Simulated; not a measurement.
PbSe:
```
PbSe
1.0
    0.00000     3.02070     3.02070
    3.02070     0.00000     3.02070
    3.02070     3.02070     0.00000
Se Pb
1 1
Cartesian
  0.00000   0.00000   0.00000
  3.02070   3.02070   3.02070
```

Relaxed with LDA. Special points in fractions of this cell's reciprocal vectors: Γ (0.000, 0.000, 0.000); X (0.500, 0.000, 0.500); U (0.625, 0.250, 0.625); K (0.375, 0.375, 0.750); L (0.500, 0.500, 0.500); W (0.500, 0.250, 0.750).

Problem. List the band energies nearest the Fermi level at these points for plane-wave PAW LDA.

Solution. In eV from the Fermi level; about four levels below and three above (degenerate sets whole), none deeper than 8.9 eV; points with the same levels are listed once.

```tsv
k	below	above
Γ	-6.42 -2.08 -2.08 -2.08	4.65 4.65 4.65
X	-7.61 -5.38 -3.53 -3.53	3.43 5.62 5.62
U	-8.34 -4.95 -2.99 -2.62	3.29 3.95 5.41
L	-1.63 -1.63 -0.02	0.02 1.49 1.49
W	-8.31 -4.58 -4.58 -0.89	1.71 4.85 4.85
```

Space group Fm-3m (rock salt). The LDA relaxation kept the symmetry of its start; of distortions, only those at the zone centre were tested. The measured gap is 0.27 eV (compiled measured gap; kind and temperature not stated; temperature not stated; as given in Manish Kothakonda, Aaron D. Kaplan, Eric B. Isaacs et al., ACS Materials Au (2022), arXiv:2208.02841), which this level misses. The Fermi level of a semimetal is unsure by some 0.05 eV on such meshes. Scalar-relativistic: spin–orbit coupling is off unless named, which matters more the heavier the elements.

Potentials: the later of the program's two PAW sets.
